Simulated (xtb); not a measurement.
xtb input (GFN2-xTB):

```bash
xtb mol.xyz --gfn 2 --sp --chrg 1 --uhf 0
```
mol.xyz:
```
4

C     -0.00000000    -0.00000000    -0.59802389
N      0.00000000     0.00000000     0.53145448
H     -0.00000000    -0.00000000    -1.67932452
H      0.00000000     0.00000000     1.54728651
```

Output:

```
-----------------------------------------------------------
     |                   =====================                   |
     |                           x T B                           |
     |                   =====================                   |
     |                         S. Grimme                         |
     |          Mulliken Center for Theoretical Chemistry        |
     |                    University of Bonn                     |
      -----------------------------------------------------------

   xtb is free software: you can redistribute it and/or modify it under
   the terms of the GNU Lesser General Public License as published by
   the Free Software Foundation, either version 3 of the License, or
   (at your option) any later version.

   xtb is distributed in the hope that it will be useful,
   but WITHOUT ANY WARRANTY; without even the implied warranty of
   MERCHANTABILITY or FITNESS FOR A PARTICULAR PURPOSE.  See the
   GNU Lesser General Public License for more details.

   Cite this work as:
   * C. Bannwarth, E. Caldeweyher, S. Ehlert, A. Hansen, P. Pracht,
     J. Seibert, S. Spicher, S. Grimme, WIREs Comput. Mol. Sci., 2020, 11,
     e01493. DOI: 10.1002/wcms.1493

   for GFN2-xTB:
   * C. Bannwarth, S. Ehlert and S. Grimme., J. Chem. Theory Comput., 2019,
     15, 1652-1671. DOI: 10.1021/acs.jctc.8b01176
   for GFN1-xTB:
   * S. Grimme, C. Bannwarth, P. Shushkov, J. Chem. Theory Comput., 2017,
     13, 1989-2009. DOI: 10.1021/acs.jctc.7b00118
   for GFN0-xTB:
   * P. Pracht, E. Caldeweyher, S. Ehlert, S. Grimme, ChemRxiv, 2019, preprint.
     DOI: 10.26434/chemrxiv.8326202.v1
   for GFN-FF:
   * S. Spicher and S. Grimme, Angew. Chem. Int. Ed., 2020, 59, 15665-15673.
     DOI: 10.1002/anie.202004239

   for ALPB and GBSA implicit solvation:
   * S. Ehlert, M. Stahn, S. Spicher, S. Grimme, J. Chem. Theory Comput.,
     2021, 17, 4250-4261. DOI: 10.1021/acs.jctc.1c00471

   for ddCOSMO and CPCM-X implicit solvation:
   * M. Stahn, S. Ehlert, S. Grimme, J. Phys. Chem. A,
     2023, XX, XXXX-XXXX. DOI: 10.1021/acs.jpca.3c04382

   for DFT-D4:
   * E. Caldeweyher, C. Bannwarth and S. Grimme, J. Chem. Phys., 2017,
     147, 034112. DOI: 10.1063/1.4993215
   * E. Caldeweyher, S. Ehlert, A. Hansen, H. Neugebauer, S. Spicher,
     C. Bannwarth and S. Grimme, J. Chem. Phys., 2019, 150, 154122.
     DOI: 10.1063/1.5090222
   * E. Caldeweyher, J.-M. Mewes, S. Ehlert and S. Grimme, Phys. Chem. Chem. Phys.
     2020, 22, 8499-8512. DOI: 10.1039/D0CP00502A

   for sTDA-xTB:
   * S. Grimme and C. Bannwarth, J. Chem. Phys., 2016, 145, 054103.
     DOI: 10.1063/1.4959605

   in the mass-spec context:
   * V. Asgeirsson, C. Bauer and S. Grimme, Chem. Sci., 2017, 8, 4879.
     DOI: 10.1039/c7sc00601b
   * J. Koopman and S. Grimme, ACS Omega 2019, 4, 12, 15120-15133.
     DOI: 10.1021/acsomega.9b02011

   for metadynamics refer to:
   * S. Grimme, J. Chem. Theory Comput., 2019, 155, 2847-2862
     DOI: 10.1021/acs.jctc.9b00143

   for SPH calculations refer to:
   * S. Spicher and S. Grimme, J. Chem. Theory Comput., 2021, 17, 1701-1714
     DOI: 10.1021/acs.jctc.0c01306

   for ONIOM refer to:
   * C. Plett, A. Katbashev, S. Ehlert, S. Grimme, M. Bursch,
     Phys. Chem. Chem. Phys., 2023, 25, 17860-17868. DOI: 10.1039/D3CP02178E

   for DIPRO refer to:
   * J. Kohn, N. Gildemeister, S. Grimme, D. Fazzi, A. Hansen,
     J. Chem. Phys., 2023, just accepted.

   for PTB refer to:
   * S. Grimme, M. Mueller, A. Hansen, J. Chem. Phys., 2023, 158, 124111.
     DOI: 10.1063/5.0137838

   with help from (in alphabetical order)
   P. Atkinson, C. Bannwarth, F. Bohle, G. Brandenburg, E. Caldeweyher
   M. Checinski, S. Dohm, S. Ehlert, S. Ehrlich, I. Gerasimov, C. Hölzer
   A. Katbashev, J. Kohn, J. Koopman, C. Lavigne, S. Lehtola, F. März, M. Müller,
   F. Musil, H. Neugebauer, J. Pisarek, C. Plett, P. Pracht, F. Pultar,
   J. Seibert, P. Shushkov, S. Spicher, M. Stahn, M. Steiner, T. Strunk,
   J. Stückrath, T. Rose, and J. Unsleber

   ID    Z sym.   atoms
    1    6 C      1
    2    7 N      2
    3    1 H      3, 4

           -------------------------------------------------
          |                Calculation Setup                |
           -------------------------------------------------

           -------------------------------------------------
          |                 G F N 2 - x T B                 |
           -------------------------------------------------

        Reference                      10.1021/acs.jctc.8b01176
      * Hamiltonian:
        H0-scaling (s, p, d)           1.850000    2.230000    2.230000
        zeta-weighting                 0.500000
      * Dispersion:
        s8                             2.700000
        a1                             0.520000
        a2                             5.000000
        s9                             5.000000
      * Repulsion:
        kExp                           1.500000    1.000000
        rExp                           1.000000
      * Coulomb:
        alpha                          2.000000
        third order                    shell-resolved
        anisotropic                    true
        a3                             3.000000
        a5                             4.000000
        cn-shift                       1.200000
        cn-exp                         4.000000
        max-rad                        5.000000

          ...................................................
          :                      SETUP                      :
          :.................................................:
          :  # basis functions                  10          :
          :  # atomic orbitals                  10          :
          :  # shells                            6          :
          :  # electrons                        10          :
          :  max. iterations                   250          :
          :  Hamiltonian                  GFN2-xTB          :
          :  restarted?                      false          :
          :  GBSA solvation                  false          :
          :  PC potential                    false          :
          :  electronic temp.          300.0000000     K    :
          :  accuracy                    1.0000000          :
          :  -> integral cutoff          0.2500000E+02      :
          :  -> integral neglect         0.1000000E-07      :
          :  -> SCF convergence          0.1000000E-05 Eh   :
          :  -> wf. convergence          0.1000000E-03 e    :
          :  Broyden damping             0.4000000          :
          :  net charge                          1          :
          :  unpaired electrons                  0          :
          ...................................................

 iter      E             dE          RMSdq      gap      omega  full diag
   1     -5.4921742 -0.549217E+01  0.119E+01    8.35       0.0  T
   2     -5.5480741 -0.558999E-01  0.906E+00    7.93       1.0  T
   3     -5.6710583 -0.122984E+00  0.470E+00    7.83       1.0  T
   4     -5.6723862 -0.132785E-02  0.662E-01    7.32       1.0  T
   5     -5.6725435 -0.157350E-03  0.570E-01    7.47       1.0  T
   6     -5.6732477 -0.704164E-03  0.127E-01    7.46       1.0  T
   7     -5.6732752 -0.275527E-04  0.935E-02    7.46       1.0  T
   8     -5.6733043 -0.291040E-04  0.329E-03    7.46      15.2  T
   9     -5.6733044 -0.278567E-07  0.156E-03    7.46      32.1  T
  10     -5.6733044 -0.513352E-08  0.570E-04    7.46      87.7  T
  11     -5.6733044 -0.105586E-08  0.404E-05    7.46    1237.6  T

   *** convergence criteria satisfied after 11 iterations ***

         #    Occupation            Energy/Eh            Energy/eV
      -------------------------------------------------------------
         1        2.0000           -0.9915599             -26.9817
         2        2.0000           -0.8909602             -24.2443
         3        2.0000           -0.8451596             -22.9980
         4        2.0000           -0.8451596             -22.9980
         5        2.0000           -0.8279707             -22.5302 (HOMO)
         6                         -0.5539190             -15.0729 (LUMO)
         7                         -0.5539190             -15.0729
         8                         -0.3054985              -8.3130
         9                         -0.0685243              -1.8646
        10                          1.0300450              28.0290
      -------------------------------------------------------------
                  HL-Gap            0.2740517 Eh            7.4573 eV
             Fermi-level           -0.6909449 Eh          -18.8016 eV

 SCC (total)                   0 d,  0 h,  0 min,  0.003 sec
 SCC setup                      ...        0 min,  0.000 sec (  3.720%)
 Dispersion                     ...        0 min,  0.000 sec ( 11.350%)
 classical contributions        ...        0 min,  0.000 sec (  0.540%)
 integral evaluation            ...        0 min,  0.000 sec ( 14.434%)
 iterations                     ...        0 min,  0.002 sec ( 50.006%)
 molecular gradient             ...        0 min,  0.000 sec ( 14.583%)
 printout                       ...        0 min,  0.000 sec (  4.766%)

         :::::::::::::::::::::::::::::::::::::::::::::::::::::
         ::                     SUMMARY                     ::
         :::::::::::::::::::::::::::::::::::::::::::::::::::::
         :: total energy              -5.524288993641 Eh    ::
         :: gradient norm              0.017328559604 Eh/a0 ::
         :: HOMO-LUMO gap              7.457326121108 eV    ::
         ::.................................................::
         :: SCC energy                -5.673304384269 Eh    ::
         :: -> isotropic ES            0.153327099672 Eh    ::
         :: -> anisotropic ES         -0.036698927278 Eh    ::
         :: -> anisotropic XC          0.031758512727 Eh    ::
         :: -> dispersion             -0.000468457804 Eh    ::
         :: repulsion energy           0.149015390628 Eh    ::
         :: add. restraining           0.000000000000 Eh    ::
         :: total charge               1.000000000000 e     ::
         :::::::::::::::::::::::::::::::::::::::::::::::::::::

           -------------------------------------------------
          |                Property Printout                |
           -------------------------------------------------

    * Orbital Energies and Occupations

         #    Occupation            Energy/Eh            Energy/eV
      -------------------------------------------------------------
         1        2.0000           -0.9915599             -26.9817
         2        2.0000           -0.8909602             -24.2443
         3        2.0000           -0.8451596             -22.9980
         4        2.0000           -0.8451596             -22.9980
         5        2.0000           -0.8279707             -22.5302 (HOMO)
         6                         -0.5539190             -15.0729 (LUMO)
         7                         -0.5539190             -15.0729
         8                         -0.3054985              -8.3130
         9                         -0.0685243              -1.8646
        10                          1.0300450              28.0290
      -------------------------------------------------------------
                  HL-Gap            0.2740517 Eh            7.4573 eV
             Fermi-level           -0.6909449 Eh          -18.8016 eV

     #   Z          covCN         q      C6AA      α(0)
     1   6 C        1.836     0.175    26.967     8.389
     2   7 N        1.770     0.153    19.245     6.496
     3   1 H        0.925     0.298     0.716     1.323
     4   1 H        0.860     0.375     0.527     1.137

 Mol. C6AA /au·bohr⁶  :        124.060946
 Mol. C8AA /au·bohr⁸  :       2908.865710
 Mol. α(0) /au        :         17.345712
Note: The following floating-point exceptions are signalling: IEEE_DENORMAL
normal termination of xtb

Wiberg/Mayer (AO) data.
largest (>0.10) Wiberg bond orders for each atom

 ---------------------------------------------------------------------------
     #   Z sym  total        # sym  WBO       # sym  WBO       # sym  WBO
 ---------------------------------------------------------------------------
     1   6 C    3.799 --     2 N    2.909     3 H    0.883
     2   7 N    3.750 --     1 C    2.909     4 H    0.832
     3   1 H    0.911 --     1 C    0.883
     4   1 H    0.859 --     2 N    0.832
 ---------------------------------------------------------------------------

Topologies differ in total number of bonds
Writing topology from bond orders to xtbtopo.mol

molecular dipole:
                 x           y           z       tot (Debye)
 q only:        0.000       0.000       0.109
   full:       -0.000      -0.000       0.054       0.136
molecular quadrupole (traceless):
                xx          xy          yy          xz          yz          zz
 q only:       -3.290       0.000      -3.290       0.000       0.000       6.580
  q+dip:       -4.896       0.000      -4.896      -0.000       0.000       9.792
   full:       -3.729      -0.000      -3.729      -0.000       0.000       7.457

           -------------------------------------------------
          | TOTAL ENERGY               -5.524288993641 Eh   |
          | GRADIENT NORM               0.017328559604 Eh/α |
          | HOMO-LUMO GAP               7.457326121108 eV   |
           -------------------------------------------------

------------------------------------------------------------------------
------------------------------------------------------------------------
 total:
 SCF:
```
